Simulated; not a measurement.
Lattice thermal conductivity (direction average) of AlSb in the zinc blende structure from the linearised phonon Boltzmann equation (three-phonon plus isotope scattering), PBEsol; third-order constants from a 54-atom supercell out to 5.6 Å, harmonic mesh 6×6×6, k mesh 6×6×6, scattering mesh 15×15×15. Dynamical quadrupoles are not included, which affects long acoustic waves in this non-centrosymmetric crystal.

```tsv
T (K)	κ (W/m/K)
200	116
250	101
300	89.8
400	74.1
500	63.4
600	55.5
800	?
```

Fit a power law y = A x^b to κ (y) against T (x) over the rows shown, predict the withheld row, and say how far to trust it.

With u = ln x and v = ln y, the means are 5.854 and 4.390, Σ(u−ū)(v−v̄) = -0.5943 and Σ(u−ū)² = 0.8856, so the slope is -0.671 and the intercept 8.318. The largest residual of the fit is 1.1. At x = 800 it predicts 46.2; the computed value is 44.7, so the extrapolation misses by +1.5 (+3.3 %). The form of the fit is imposed, not derived, and one withheld row is a single test of it.

Computed at 300 K against measurement: lattice thermal conductivity 90 computed, 56 measured W/(m K) (+60 %; Cormac Toher, Corey Oses, Jose J. Plata et al., Physical Review Materials (2017), arXiv:1611.05714).  

Four-phonon, boundary and defect scattering are left out; adding them would lower the computed value.

The crystal is held in this phase throughout; melting and phase transitions are not modelled.
